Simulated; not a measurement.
In the unnamed program at the HSE06 level (PAW), CaS in the rock salt structure (Fm-3m) relaxes to a = 5.699 Å. Ca has 6 nearest neighbours from 2.85 Å (octahedral); S has 6 nearest neighbours from 2.85 Å (octahedral).

The Kohn–Sham gap is 3.41 eV (indirect). The valence maximum lies at Γ and the conduction minimum at X (3 equivalent valleys).

The bulk modulus is 60.1 GPa. Bader charges are Ca +1.53, S -1.53 e.

Measured, for comparison: gap (eV) 4.43 [temperature not stated; as given in David Waroquiers, Aurélien Lherbier, Anna Miglio et al., Physical Review B (2013), arXiv:1302.6756] against 3.41; a (Å) 5.689 [room temperature; as given in M J Lucero, T M Henderson, G E Scuseria, Journal of Physics Condensed Matter (2012), arXiv:1111.4515] against 5.699; B₀ (GPa) 64.0 [temperature not stated; as given in S. C. Rakesh Roshan, N. Yedukondalu, Rajmohan Muthaiah et al., ACS Applied Energy Materials (2021), arXiv:2110.13857] against 60.1. The calculation is for a static lattice.

Symmetry was held in the HSE06 relaxation. The hybrid was solved on a coarse mesh, the path and, where they were found, the r²SCAN edge points; its band edges are the extreme levels among these.

Potentials: the later of the program's two PAW sets.
